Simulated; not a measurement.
Enthalpy of formation of some layered crystals

Method: PBE-D4 (plane waves, PAW). For some solids, MgI2, PbO and PbI2 among them, the runs warned that an interatomic distance lies near a switch of the dispersion term, which can move the relaxed cell. References are measured values at room or unstated temperature, uncorrected, so that the deviations hold thermal and zero-point effects besides the level's error.

Values in eV/atom.

```tsv
solid	reference	PBE-D4	deviation (eV/atom)
1T (CdI2-type) ZrS2	-1.96	-1.617	+0.343
1T (CdI2-type) MgI2	-1.268	-1.110	+0.158
1T (CdI2-type) TiS2	-1.41	-1.389	+0.021
1T (CdI2-type) SnS2	-0.53	-0.449	+0.081
1T (CdI2-type) SnSe2	-0.43	-0.351	+0.079
litharge PbO	-1.137	-1.143	-0.006
1T (CdI2-type) PbI2	-0.606	-0.633	-0.027
tetradymite Bi2Te3	-0.163†	-0.235	-0.072
tetradymite Bi2Se3	-0.291†	-0.403	-0.112
```

Over these 9 solids the mean deviation is +0.052 eV/atom, the mean absolute deviation 0.100 eV/atom (median 0.079 eV/atom), and the worst case 1T (CdI2-type) ZrS2 at +0.343 eV/atom; the value is above the reference in 5 of 9 cases.

Spin–orbit coupling is left out, also for the solids with elements from indium on (1T (CdI2-type) MgI2, 1T (CdI2-type) SnS2, 1T (CdI2-type) SnSe2, litharge PbO, 1T (CdI2-type) PbI2, tetradymite Bi2Te3, tetradymite Bi2Se3); its size isn't shown.

† marks references with one source in our tables, § those from which another value on file, of any temperature, differs by over 15 %.

Differences are worked out from the printed values.

The solid named is at each level's own relaxed cell; a reference phase can be a single point on another level's cell. The program's density-functional and Hartree–Fock values are scalar-relativistic unless marked +SOC, with PAW data made under PBE.

Not in this set, of the layered and molecular crystals with a reference value in our tables and a result at some level: 9 for no value at PBE-D4 (not run, a failed fit, an unstable or unbound cell, or a value held back for tests); 3 for a run that failed a test (PBE-D4); 2 for a doubt noted on the run at PBE-D4; 2 for a reference of another kind, counted apart; 1 for sources at odds. These can be a level's worst cases. At least 3 more with a reference value are held back for tests.

References as tabulated in Zhang et al. (2018), doi:10.1038/s41524-018-0065-z; Wang et al. (2021), doi:10.1038/s41598-021-94550-5; Friedrich et al. (2018), arXiv:1811.08952; NASA TM-4513.
